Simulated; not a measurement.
CaS (rock salt, space group No. 225), DFT-LDA with PAW potentials, all energies at zero smearing, with the estimated change up to a 700 eV cutoff added, with one set of potentials and settings (totals compare only within such a set). Cell of 2 atoms (1 Ca, 1 S): -2646.701 eV.

```csv
element,reference phase,E (eV/atom)
Ca,"Fm-3m, 1 atoms in the cell",-1772.6031
S,"Fddd, 32 atoms in the cell",-869.4931
```

Formation energy per atom, worked out: (-2646.701 − 1×(-1772.6031) − 1×(-869.4931))/2 = -2.303 eV/atom (-222 kJ per mol of atoms), at 0 K, without zero-point energy or fitted corrections.

Measured, for comparison: ΔH_f (eV/atom) -2.45 [room temperature; 298 K; as given in Yubo Zhang, Daniil A. Kitchaev, Julia Yang et al., npj Computational Materials (2018), doi:10.1038/s41524-018-0065-z] against -2.30. The calculation is for a static lattice.

The LDA relaxation kept the symmetry of its start; phonons on a q-mesh show no instability. The references are the lowest solids computed at this level, not always the standard phases.

Potentials: the later of the program's two PAW sets.
